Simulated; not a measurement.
MgCu2 (cubic Laves (MgCu2 type), Fd-3m), LDA (plane waves, PAW), all energies at zero smearing, with the estimated change up to a 700 eV cutoff added, with one set of potentials and settings (totals compare only within such a set). Cell of 6 atoms (2 Mg, 4 Cu): -30026.968 eV.

```json
[
 {"element": "Mg", "reference phase": "P6_3/mmc, 2 atoms in the cell", "E (eV/atom)": "-1901.6031"},
 {"element": "Cu", "reference phase": "Fm-3m, 1 atoms in the cell", "E (eV/atom)": "-6555.7242"}
]
```

Formation energy per atom, worked out: (-30026.968 − 2×(-1901.6031) − 4×(-6555.7242))/6 = -0.144 eV/atom (-14 kJ per mol of atoms), at 0 K, without zero-point energy or fitted corrections.

Measured, for comparison: ΔH_f (eV/atom) -0.12 [room temperature; 298 K; as given in Amanda Wang, Ryan Kingsbury, Matthew McDermott et al., Scientific Reports (2021), doi:10.1038/s41598-021-94550-5] against -0.14. The calculation is for a static lattice.

The first step of the workflow began from a Materials Project structure, measured or hypothetical; the Crystallography Open Database files this formula in space group No. 227, but the cells were not matched. Whether it is the stable phase at ambient conditions was not checked. Symmetry was held in the LDA relaxation; of distortions, only those at the zone centre were tested. The run is not spin-polarised. The references are the lowest solids computed at this level, not always the standard phases.

Potentials: the later of the program's two PAW sets.
